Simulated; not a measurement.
Relaxed-ion elastic tensor of Ba (bcc (W type), Im-3m) in GPa (Voigt order), plane-wave PAW LDA; density 4.23 g/cm³, 53.87 Å³ per atom.

```
13.7   8.3   8.3   0.0   0.0   0.0
 8.3  22.9  -0.9   0.0   0.0   0.0
 8.3  -0.9  23.0   0.0   0.0   0.0
 0.0   0.0   0.0   2.7   0.0   0.0
 0.0   0.0   0.0   0.0  12.0   0.0
 0.0   0.0   0.0   0.0   0.0  12.0
```

Question: Is the crystal mechanically stable?

Answer: Yes: the smallest eigenvalue of C is 2.7 GPa.

Question: Work out the Voigt, Reuss and Hill averages.

Answer: K_V = 10.1, K_R = 10.1, K_H = 10.1; G_V = 8.3, G_R = 5.1, G_H = 6.7 GPa.

Question: Give Young's modulus, Poisson's ratio, Pugh's ratio and the universal anisotropy index.

Answer: E = 9KG/(3K + G) = 16.4 GPa; ν = 0.23; K/G = 1.51 (brittle by the Pugh limit of 1.75); A_U = 5G_V/G_R + K_V/K_R − 6 = 3.13.

Question: Estimate the sound speeds and the Debye temperature.

Answer: v_l = √((K + 4G/3)/ρ) = 2120 m/s, v_t = √(G/ρ) = 1260 m/s, mean 1390 m/s; Θ = (h/k)(3n/4πV)^(1/3) v_m = 110 K.

The LDA relaxation kept the symmetry of its start. The volume lies 14 % below the measured one (static lattice; 0 K; as given in Gábor I. Csonka, John P. Perdew, Adrienn Ruzsinszky et al., Physical Review B (2009), arXiv:0903.4037). As this level gives no gap, shear constants depend on the k-mesh and smearing (Fermi–Dirac, 0.1 eV here). Scalar-relativistic: spin–orbit coupling is off unless named, which matters more the heavier the elements.

Potentials: the later of the program's two PAW sets.
